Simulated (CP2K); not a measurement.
# CH2N2 (cyanamide): HF/3-21G, part 2 of 2

CP2K 2026.2.

**3. The triplet at the same level**

calc.inp reads:

```
&FORCE_EVAL
   METHOD QUICKSTEP
   &DFT
      BASIS_SET_FILE_NAME ./3_21g.basis
      POTENTIAL_FILE_NAME POTENTIAL
      MULTIPLICITY 3
      UKS T
      # Quickstep
      &QS
         METHOD GAPW
         EPS_DEFAULT 1.0E-10
      &END QS
      # plane-wave cutoff in Ry
      &MGRID
         CUTOFF 280
         REL_CUTOFF 50
         NGRIDS 4
      &END MGRID
      # no periodic images
      &POISSON
         PERIODIC NONE
         POISSON_SOLVER MULTIPOLE
      &END POISSON
      # SCF settings
      &SCF
         SCF_GUESS ATOMIC
         EPS_SCF 1.0E-07
         MAX_SCF 150
         ADDED_MOS 3
         &DIAGONALIZATION
            ALGORITHM STANDARD
         &END DIAGONALIZATION
         &MIXING
            METHOD DIRECT_P_MIXING
            ALPHA 0.4
         &END MIXING
      &END SCF
      # functional
      &XC
         &XC_FUNCTIONAL NONE
         &END XC_FUNCTIONAL
         # exact exchange
         &HF
            FRACTION 1
            &SCREENING
               EPS_SCHWARZ 1.0E-10
            &END SCREENING
            &MEMORY
               MAX_MEMORY 1050
            &END MEMORY
         &END HF
      &END XC
      &PRINT
         &MOMENTS
            PERIODIC F
            REFERENCE COM
            MAX_MOMENT 1
         &END MOMENTS
         &MO ON
            ENERGIES T
            OCCUPATION_NUMBERS T
            NDIGITS 6
            &EACH
               QS_SCF 0
            &END EACH
            ADD_LAST NUMERIC
         &END MO
         &LOWDIN ON
         &END LOWDIN
         &HIRSHFELD OFF
         &END HIRSHFELD
      &END PRINT
   &END DFT
   # structure
   &SUBSYS
      # box in angstrom
      &CELL
         ABC 8.3 9.5 9.3
         PERIODIC NONE
      &END CELL
      &COORD
         N      4.823905     3.477065     5.811075
         C      4.592835     4.223805     4.961915
         N      4.368135     5.061425     3.946895
         H      3.476095     4.952695     3.488925
         H      4.619515     6.022935     4.118995
      &END COORD
      &KIND N
         BASIS_SET 3-21G
         POTENTIAL ALL
         LEBEDEV_GRID 194
         RADIAL_GRID 100
      &END KIND
      &KIND C
         BASIS_SET 3-21G
         POTENTIAL ALL
         LEBEDEV_GRID 194
         RADIAL_GRID 100
      &END KIND
      &KIND H
         BASIS_SET 3-21G
         POTENTIAL ALL
         LEBEDEV_GRID 194
         RADIAL_GRID 100
      &END KIND
   &END SUBSYS
&END FORCE_EVAL
&GLOBAL
   PROJECT_NAME calc
   RUN_TYPE ENERGY
   PRINT_LEVEL MEDIUM
&END GLOBAL
```

Started as:

```
$ OMP_NUM_THREADS=1 cp2k.psmp calc.inp > calc.out
```

Standard output:

```text
CP2K| version string:                                       CP2K version 2026.2
 CP2K| Input file name                                                  calc.inp

 GLOBAL| Basis set file name                                       ./3_21g.basis
 GLOBAL| Potential file name                                           POTENTIAL
 GLOBAL| Coordinate file name                                      __STD_INPUT__
 GLOBAL| Method name                                                        CP2K
 GLOBAL| Project name                                                       calc
 GLOBAL| Run type                                                         ENERGY
 GLOBAL| FFT library                                                       FFTW3
 GLOBAL| Diagonalization library                                       ScaLAPACK
 GLOBAL| Global print level                                               MEDIUM
 GLOBAL| Total number of message passing processes                             1
 GLOBAL| Number of threads for this process                                    1
 GLOBAL| CPU model name                                                  UNKNOWN

 CELL| Volume [angstrom^3]:                                           733.305000
 CELL| Vector a [angstrom]:       8.300     0.000     0.000   |a| =     8.300000
 CELL| Vector b [angstrom]:       0.000     9.500     0.000   |b| =     9.500000
 CELL| Vector c [angstrom]:       0.000     0.000     9.300   |c| =     9.300000
 CELL| Angle (b,c), alpha [degree]:                                    90.000000
 CELL| Angle (a,c), beta  [degree]:                                    90.000000
 CELL| Angle (a,b), gamma [degree]:                                    90.000000
 CELL| Numerically orthorhombic:                                             YES
 CELL| Periodicity                                                          NONE

 GENERATE|  Preliminary Number of Bonds generated:                             0
 GENERATE|  Achieved consistency in connectivity generation.

 PW_GRID| Information for grid number                                          1
 PW_GRID| Cutoff [a.u.]                                                     35.3
 PW_GRID| spherical cutoff:                                                   NO
 PW_GRID|   Bounds   1              0      49                Points:          50
 PW_GRID|   Bounds   2              0      49                Points:          50
 PW_GRID|   Bounds   3              0      49                Points:          50
 PW_GRID| Volume element (a.u.^3)  0.3959E-01     Volume (a.u.^3)      4948.5875
 PW_GRID| Grid span                                                    HALFSPACE

 DFT| Spin unrestricted (spin-polarized) Kohn-Sham calculation               UKS
 DFT| Multiplicity                                                             3
 DFT| Number of spin states                                                    2
 DFT| Charge                                                                   0
 DFT| Self-interaction correction (SIC)                                       NO
 DFT| Cutoffs: density                                              1.000000E-10
 DFT|          gradient                                             1.000000E-10
 DFT|          tau                                                  1.000000E-10
 DFT|          cutoff_smoothing_range                               0.000000E+00
 DFT| XC density smoothing                                                  NONE
 DFT| XC derivatives                                                          PW

 FUNCTIONAL| NO EXCHANGE-CORRELATION FUNCTIONAL USED.

[... 219 lines left out ...]
  Decoupling Energy:                                               0.0000034242
[... 4 lines left out ...]
  Decoupling Energy:                                               0.0011043070
[... 3 lines left out ...]
  Decoupling Energy:                                               0.0013065770
[... 3 lines left out ...]
  Decoupling Energy:                                               0.0011023336
[... 3 lines left out ...]
  Decoupling Energy:                                               0.0011550787
[... 3 lines left out ...]
  Decoupling Energy:                                               0.0009531814
[... 3 lines left out ...]
  Decoupling Energy:                                               0.0009354110
[... 3 lines left out ...]
  Decoupling Energy:                                               0.0009291553
[... 3 lines left out ...]
  Decoupling Energy:                                               0.0009288077
[... 3 lines left out ...]
  Decoupling Energy:                                               0.0009283514
[... 3 lines left out ...]
  Decoupling Energy:                                               0.0009280495
[... 3 lines left out ...]
  Decoupling Energy:                                               0.0009280442
[... 3 lines left out ...]
  Decoupling Energy:                                               0.0009280191
[... 3 lines left out ...]
  Decoupling Energy:                                               0.0009280192
[... 3 lines left out ...]
  Decoupling Energy:                                               0.0009280179
[... 3 lines left out ...]
  Decoupling Energy:                                               0.0009280187
[... 3 lines left out ...]
  Decoupling Energy:                                               0.0009280106
[... 3 lines left out ...]
  Decoupling Energy:                                               0.0009280200
[... 3 lines left out ...]
  Decoupling Energy:                                               0.0009280282
[... 3 lines left out ...]
  Decoupling Energy:                                               0.0009280254
[... 3 lines left out ...]
  Decoupling Energy:                                               0.0009280274
[... 3 lines left out ...]
  Decoupling Energy:                                               0.0009280256
[... 3 lines left out ...]
  Decoupling Energy:                                               0.0009280313
[... 3 lines left out ...]
  Decoupling Energy:                                               0.0009280249
[... 3 lines left out ...]
  Decoupling Energy:                                               0.0009280314
[... 3 lines left out ...]
  Decoupling Energy:                                               0.0009280257
[... 3 lines left out ...]
  Decoupling Energy:                                               0.0009280257
[... 3 lines left out ...]
  Decoupling Energy:                                               0.0009280255
[... 3 lines left out ...]
  Decoupling Energy:                                               0.0009280308
[... 3 lines left out ...]
  Decoupling Energy:                                               0.0009280357
[... 3 lines left out ...]
  Decoupling Energy:                                               0.0009280400
[... 3 lines left out ...]
  Decoupling Energy:                                               0.0009280425
[... 3 lines left out ...]
  Decoupling Energy:                                               0.0009280437
[... 3 lines left out ...]
  Decoupling Energy:                                               0.0009280428
[... 3 lines left out ...]
  Decoupling Energy:                                               0.0009280464
[... 3 lines left out ...]
  Decoupling Energy:                                               0.0009280514
[... 3 lines left out ...]
  Decoupling Energy:                                               0.0009280556
[... 3 lines left out ...]
  Decoupling Energy:                                               0.0009280536
[... 3 lines left out ...]
  Decoupling Energy:                                               0.0009280438
[... 3 lines left out ...]
  Decoupling Energy:                                               0.0009280432
[... 3 lines left out ...]
  Decoupling Energy:                                               0.0009280438
    81 DIIS/Diag.  0.28E-06    0.3     0.00000003      -146.8602445373 -4.26E-13

  *** SCF run converged in    81 steps ***

  Electronic density on regular grids:        -15.7906199020        6.2093800980
  Core density on regular grids:                2.0000000004      -19.9999999996
  Hard and soft densities (Lebedev):          -26.5604349303      -20.3510280848
  Total Rho_soft + Rho1_hard - Rho1_soft      -22.0000267475
  Total charge density (r-space):             -20.0000267472
  Total Rho_soft + Rho0_soft (g-space):        -0.0000267952

  Overlap energy of the core charge distribution:               0.00002942131282
  Self energy of the core charge distribution:               -127.53284802315918
  Core Hamiltonian energy:                                    -20.23772982777442
  Hartree energy:                                              44.73027637660980
  Exchange-correlation energy:                                  0.00000000000000
  Hartree-Fock Exchange energy:                               -19.08136783460862

  GAPW| Exc from hard and soft atomic rho1:                     0.00000000000000
  GAPW| local Eh = 1 center integrals:                        -24.73860464963834

  Total energy:                                              -146.86024453725793

 MO| ALPHA EIGENVALUES AND OCCUPATION NUMBERS
 MO|
 MO|  Index      Eigenvalue [a.u.]        Eigenvalue [eV]             Occupation
 MO|      1             -15.586771            -424.137611               1.000000
 MO|      2             -15.481362            -421.269272               1.000000
 MO|      3             -11.216930            -305.228200               1.000000
[... 11 lines of this table left out ...]
 MO|     15               0.311868               8.486373               0.000000
 MO| Sum:                                                              12.000000
 MO| E(Fermi):           -0.183641 a.u.         -4.997137 eV
 MO| Band gap:            0.392604 a.u.         10.683289 eV

 MO| BETA EIGENVALUES AND OCCUPATION NUMBERS
 MO|
 MO|  Index      Eigenvalue [a.u.]        Eigenvalue [eV]             Occupation
 MO|      1             -15.581791            -424.002106               1.000000
 MO|      2             -15.444152            -420.256742               1.000000
 MO|      3             -11.201903            -304.819284               1.000000
[... 9 lines of this table left out ...]
 MO|     13               0.268410               7.303811               0.000000
 MO| Sum:                                                              10.000000
 MO| E(Fermi):           -0.400585 a.u.        -10.900481 eV
 MO| Band gap:            0.412566 a.u.         11.226489 eV

  Integrated spin density:                                          1.9999977964
  Integrated absolute spin density:                                 2.0470055001
  Ideal and single determinant S**2 :                    2.000000       2.021088

 !-----------------------------------------------------------------------------!
                     Mulliken Population Analysis

 #  Atom  Element  Kind  Atomic population (alpha,beta) Net charge  Spin moment
       1     N        1         4.373668     3.084151    -0.457819     1.289517
       2     C        2         2.979104     2.493382     0.527514     0.485722
       3     N        1         3.954261     3.817929    -0.772190     0.136332
       4     H        3         0.346613     0.302343     0.351044     0.044270
       5     H        3         0.346354     0.302196     0.351450     0.044158
 # Total charge and spin       12.000000    10.000000    -0.000000     2.000000

 !-----------------------------------------------------------------------------!

 LOWDIN POPULATION ANALYSIS

 #  Atom  Element  Kind  Atomic population (alpha,beta) Net charge  Spin moment
       1     N        1         4.147947     2.934220    -0.082166     1.213727
       2     C        2         3.334096     2.800339    -0.134436     0.533757
       3     N        1         3.679214     3.514702    -0.193916     0.164512
       4     H        3         0.419451     0.375412     0.205136     0.044039
       5     H        3         0.419292     0.375327     0.205381     0.043965
 # Total charge and spin       12.000000    10.000000    -0.000000     2.000000

 ELECTRIC/MAGNETIC MOMENTS
  Reference Point [Bohr]              8.63382294      8.15359224      9.16730487
  Charges
    Electronic=    -22.00000000    Core=    22.00000000    Total=    -0.00000000
  Dipoles are based on the traditional operator.
  Dipole moment [Debye]
    X= -0.1715818E+01 Y=  0.3348591E+01 Z= -0.2574352E+01  Total=      4.5589895

 ENERGY| Total FORCE_EVAL ( QS ) energy [hartree]           -146.860244537257927

 MEMORY| Estimated peak process memory [MiB]                                 452

 -------------------------------------------------------------------------------
 ----                             MULTIGRID INFO                            ----
 -------------------------------------------------------------------------------
 count for grid        1:           1521          cutoff [a.u.]          140.00
 count for grid        2:            292          cutoff [a.u.]           46.67
 count for grid        3:            123          cutoff [a.u.]           15.56
 count for grid        4:             12          cutoff [a.u.]            5.19
 total gridlevel count  :           1948

 -------------------------------------------------------------------------------
 -                                                                             -
 -                                T I M I N G                                  -
 -                                                                             -
 -------------------------------------------------------------------------------
 SUBROUTINE                       CALLS  ASD         SELF TIME        TOTAL TIME
                                MAXIMUM       AVERAGE  MAXIMUM  AVERAGE  MAXIMUM
 CP2K                                 1  1.0    0.011    0.011   22.956   22.956
 qs_energies                          1  2.0    0.000    0.000   22.700   22.700
 scf_env_do_scf                       1  3.0    0.000    0.000   22.475   22.475
 scf_env_do_scf_inner_loop           81  4.0    0.007    0.007   22.475   22.475
 fft_wrap_pw1pw2                   1631  9.3    0.022    0.022   17.519   17.519
 fft_wrap_pw1pw2_140                653 10.1    0.117    0.117   15.971   15.971
 qs_ks_update_qs_env                 81  5.0    0.001    0.001   12.791   12.791
 rebuild_ks_matrix                   81  6.0    0.000    0.000   12.786   12.786
 qs_ks_build_kohn_sham_matrix        81  7.0    0.012    0.012   12.786   12.786
 fft3d_s                           1632 11.3   10.291   10.291   10.301   10.301
 qs_rho_update_rho_low               82  5.0    0.001    0.001    9.626    9.626
 calculate_rho_elec                 164  6.0    0.429    0.429    9.608    9.608
 density_rs2pw                      164  7.0    0.007    0.007    8.829    8.829
 sum_up_and_integrate                81  8.0    0.001    0.001    5.991    5.991
 integrate_v_rspace                 162  9.0    0.005    0.005    5.990    5.990
 -------------------------------------------------------------------------------

 -------------------------------------------------------------------------------
```

It took 23 s on 1 thread of Arm Neoverse V1, shared host; peak memory 0.44 GiB.

**4. Summary of results**

The summary covers parts 1 to 2.

At HF/3-21G:

| quantity | value |
| --- | --- |
| singlet: total energy | -147.08105 Eh |
| singlet: dipole moment | 4.53 D |
| singlet: HOMO energy | -10.93 eV |
| singlet: LUMO energy | 6.00 eV |
| singlet: HOMO–LUMO gap | 16.94 eV |
| triplet: total energy | -146.86024 Eh |
| triplet: dipole moment | 4.56 D |
| triplet: HOMO energy (highest over α and β) | -5.00 eV |
| triplet: LUMO energy (lowest over α and β) | 0.33 eV |
| triplet: ⟨S²⟩ | 2.021 |
| vertical energy of the triplet above the singlet | 6.008 eV |

In words: At this shape the triplet lies 6.01 eV (580 kJ/mol) above the singlet. At HF/3-21G: Experiment gives 4.32 D for the dipole moment (NIST CCCBDB), so the computed value is 0.21 D (5 %) too high.
